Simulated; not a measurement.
# The cluster Li3H2 (doublet): one molecule under many settings

How do the results and run time of the cluster Li3H2 (doublet) respond when the settings are drawn wide?

The runs use an electronic-structure code, Gaussian basis; the settings change from run to run.

### Step 1. The geometry

An earlier PBE-D4 in a triple-zeta def2 set relaxation fixed the geometry.

5 atoms, charge 0, spin multiplicity 2.

Atoms are counted from 1 here; the program's logs count them from 0.

Bond lengths: Li1–Li2 3.030 Å, Li1–Li3 2.821 Å, Li1–H5 1.708 Å, Li2–Li3 2.822 Å, Li2–H4 1.707 Å, Li3–H4 1.704 Å, Li3–H5 1.704 Å. Angles: Li2–Li1–Li3 57.5°, Li2–Li1–H5 91.7°, Li3–Li1–H5 34.2°, Li1–Li2–Li3 57.5°, Li1–Li2–H4 91.7°, Li3–Li2–H4 34.2°, Li1–Li3–Li2 65.0°, Li1–Li3–H4 99.2°, Li1–Li3–H5 34.3°, Li2–Li3–H4 34.2°, Li2–Li3–H5 99.2°, H4–Li3–H5 133.4°, Li2–H4–Li3 111.6°, Li1–H5–Li3 111.5°.

### Step 2. B3LYP5/def2-TZVP

Options: restricted open-shell orbitals, atoms shaken by 0.08 Å.

File in.yaml:

```yaml
crystal:
  periodic: [false, false, false]
  atoms:
    - {symbol: Li, position_ang: [1.506291, -1.142876, -0.139643]}
    - {symbol: Li, position_ang: [-1.335897, -0.480162, -1.062819]}
    - {symbol: Li, position_ang: [-0.093149, 1.095072, 0.670223]}
    - {symbol: H, position_ang: [-1.582968, 0.603210, -0.053806]}
    - {symbol: H, position_ang: [1.367554, 0.260894, 0.949656]}
basis:
  gaussian: {orbitals: def2-TZVP}
magnetization: {spin_polarized: false, initial_magnetization: 1}
hamiltonian: {xc: {name: B3LYP5}}
output: {forces: true}
```

Run with:

```sh
dft run in.yaml --threads 4 --pin off --events-out ev --progress --plain --max-ram 3916MiB
```

Log:

```text
Functional definition: B3LYP5
  name "B3LYP5"
  cite "Stephens, Devlin, Chabalowski & Frisch, J. Phys. Chem. 98, 11623 (1994) doi:10.1021/j100096a001"
  cite "Becke, Phys. Rev. A 38, 3098 (1988) doi:10.1103/PhysRevA.38.3098"
  cite "Lee, Yang & Parr, Phys. Rev. B 37, 785 (1988) doi:10.1103/PhysRevB.37.785"
  cite "Vosko, Wilk & Nusair, Can. J. Phys. 58, 1200 (1980) doi:10.1139/p80-159"
  parameter a0 = 0.2
  parameter ax = 0.72
  parameter ac = 0.81
  exchange = (1 - a0 - ax)*slater_x + ax*b88_x + a0*exact_x
  correlation = (1 - ac)*vwn5_c + ac*lyp_c
475 factors; their error is unknown
mean field evaluation 1: about -643.7355 eV, gradient 1.9e1 eV
mean field evaluation 2: about -645.0953 eV, gradient 9.4e0 eV
mean field evaluation 4: about -645.6539 eV, gradient 9.8e-2 eV
mean field evaluation 8: about -645.6504 eV, gradient 8.8e-4 eV
mean field evaluation 16: about -643.6734 eV, gradient 1.9e1 eV
mean field -645.65036344 eV, -23.7272132188 hartree, gradient 5.3e-6 eV, S^2 0.750000; 0 other end points of the search recorded, 0 dependent functions left out
the calculation of the forces begins
reference -645.65061657 eV, -23.7272225214 hartree; 6, 5 occupied and 48, 49 virtual orbitals, 475 factors
Total energy: -645.65061657 eV, -23.7272225214 hartree
Atom 0 at     1.506291    -1.142876    -0.139643 Å, force    -0.062303     0.252178     0.167315 eV/Å
Atom 1 at    -1.335897    -0.480162    -1.062819 Å, force     0.097447    -0.923097    -0.762810 eV/Å
Atom 2 at    -0.093149     1.095072     0.670223 Å, force    -0.096218    -0.088424     0.145829 eV/Å
Atom 3 at    -1.582968     0.603210    -0.053806 Å, force     0.027647     0.920260     0.678361 eV/Å
Atom 4 at     1.367554     0.260894     0.949656 Å, force     0.033427    -0.160917    -0.228695 eV/Å
Dipole moment:     0.019916     0.130214    -0.036401 e Å
```

It took 0.55 s on 4 threads of Arm Neoverse V1, shared host.

Largest force 1.201 eV/Å, dipole 0.66 D.

### Step 3. B97/def2-SVPD

Set apart from the defaults: density fitting with def2-universal-jkfit.

File in.yaml:

```yaml
crystal:
  periodic: [false, false, false]
  atoms:
    - {symbol: Li, position_ang: [1.506148, -1.167900, -0.065325]}
    - {symbol: Li, position_ang: [-1.288933, -0.781237, -1.169475]}
    - {symbol: Li, position_ang: [-0.117201, 1.024032, 0.655638]}
    - {symbol: H, position_ang: [-1.496212, 0.659214, -0.276733]}
    - {symbol: H, position_ang: [1.396187, 0.265892, 0.855895]}
basis:
  gaussian: {orbitals: def2-SVPD, fitting: {mean_field: def2-universal-jkfit}}
magnetization: {spin_polarized: true, initial_magnetization: 1}
hamiltonian: {xc: {name: B97}}
output: {forces: true}
```

Launched as before.

Log:

```text
Functional definition: B97
  name "B97"
  cite "Becke, J. Chem. Phys. 107, 8554 (1997) doi:10.1063/1.475007"
  parameter cx = 0.1943
  parameter cx0 = 0.8094
  parameter cx1 = 0.5073
  parameter cx2 = 0.7481
  parameter css0 = 0.1737
  parameter css1 = 2.3487
  parameter css2 = -2.4868
  parameter cos0 = 0.9454
  parameter cos1 = 0.7471
  parameter cos2 = -4.5961
  exchange = spin_sum(e_x_unif_s*poly(b97_u_x, cx0, cx1, cx2)) + cx*exact_x
  correlation = spin_sum(e_c_pw_same_spin*poly(b97_u_same, css0, css1, css2))
      + integral(e_c_pw_opposite_spin*poly(b97_u_opposite, cos0, cos1, cos2))
189 factors; integrals over basis functions are off by at most 3.6e-1 eV
mean field evaluation 1: about -643.7743 eV, gradient 1.3e1 eV
mean field evaluation 2: about -645.3098 eV, gradient 6.1e0 eV
mean field evaluation 4: about -645.7891 eV, gradient 1.1e-1 eV
mean field evaluation 8: about -645.7923 eV, gradient 5.6e-3 eV
mean field -645.79227498 eV, -23.7324283719 hartree, gradient 4.2e-5 eV, S^2 0.750183; 0 other end points of the search recorded, 0 dependent functions left out
the calculation of the forces begins
reference -645.79233398 eV, -23.7324305398 hartree; 6, 5 occupied and 46, 47 virtual orbitals, 189 factors
Total energy: -645.79233398 eV, -23.7324305398 hartree
Atom 0 at     1.506148    -1.167900    -0.065325 Å, force     0.012067     0.008787     0.008028 eV/Å
Atom 1 at    -1.288933    -0.781237    -1.169475 Å, force    -0.012522     0.009092     0.000903 eV/Å
Atom 2 at    -0.117201     1.024032     0.655638 Å, force     0.001700     0.014299     0.003083 eV/Å
Atom 3 at    -1.496212     0.659214    -0.276733 Å, force    -0.043887    -0.008617    -0.024139 eV/Å
Atom 4 at     1.396187     0.265892     0.855895 Å, force     0.042642    -0.023561     0.012125 eV/Å
Dipole moment:    -0.016776     0.130268     0.086266 e Å
```

Wall time 1.8 s (4 threads of Arm Neoverse V1, shared host).

Largest force 0.051 eV/Å, dipole 0.75 D, ⟨S²⟩ 0.750.

### Step 4. RPBE/def2-SVP

Options: D4 dispersion, the search for lower states set to light.

Changes to in.yaml since step 3:

```diff
@@ -9,5 +9,5 @@
 basis:
-  gaussian: {orbitals: def2-SVPD, fitting: {mean_field: def2-universal-jkfit}}
+  gaussian: {orbitals: def2-SVP}
 magnetization: {spin_polarized: true, initial_magnetization: 1}
-hamiltonian: {xc: {name: B97}}
-output: {forces: true}
+hamiltonian: {xc: {name: RPBE}, dispersion: d4}
+scf: {lower_state_search: light}
```

The command is unchanged.

Log:

```text
Functional definition: RPBE
  name "RPBE"
  cite "Hammer, Hansen & Nørskov, Phys. Rev. B 59, 7413 (1999) doi:10.1103/PhysRevB.59.7413"
  cite "Perdew, Burke & Ernzerhof, Phys. Rev. Lett. 77, 3865 (1996) doi:10.1103/PhysRevLett.77.3865"
  parameter kappa = 0.804
  parameter beta = 0.06672455060314922
  exchange = rpbe_x(kappa = kappa, mu = beta*pi^2/3)
  correlation = pbe_c(beta = beta)
489 factors; integrals over basis functions are off by at most 8.7e-4 eV
mean field evaluation 1: about -643.0714 eV, gradient 1.5e1 eV
mean field evaluation 2: about -643.3236 eV, gradient 1.3e1 eV
mean field evaluation 4: about -645.9701 eV, gradient 2.5e-1 eV
mean field evaluation 8: about -645.9701 eV, gradient 1.2e-2 eV
mean field evaluation 16: about -644.1630 eV, gradient 2.2e0 eV
mean field -645.97006007 eV, -23.7389618533 hartree, gradient 1.7e-5 eV, S^2 0.750357; 0 other end points of the search recorded, 0 dependent functions left out
reference -645.97012848 eV, -23.7389643674 hartree; 6, 5 occupied and 31, 32 virtual orbitals, 489 factors
Total energy: -646.20851947 eV, -23.7477250748 hartree
```

It took 0.45 s on 4 threads of Arm Neoverse V1, shared host.

⟨S²⟩ 0.750.

### Step 5. All runs side by side

```csv
level,charge,multiplicity,geometry,functions,energy (eV),time
B3LYP5/def2-TZVP,0,2,shaken,54,-645.651,0.55 s
B97/def2-SVPD,0,2,relaxed,52,-645.792,1.8 s
RPBE/def2-SVP,0,2,relaxed,37,-646.209,0.45 s
```

### Step 6. Summary of results

| quantity | value |
| --- | --- |
| runs | 3 |
| quickest | RPBE/def2-SVP, 0.45 s |
| slowest | B97/def2-SVPD, 1.8 s |
| spread of total energies, same state and geometry | 0.4 eV |

In words: B97/def2-SVPD took 4 times as long as RPBE/def2-SVP. The jobs differ in tasks and options as well as level. At the PBE-D4/def2-TZVP geometry and in the same state, the sound runs without point charges leave forces up to 0.05 eV/Å (B97/def2-SVPD), against 1.2 eV/Å where the atoms were moved.
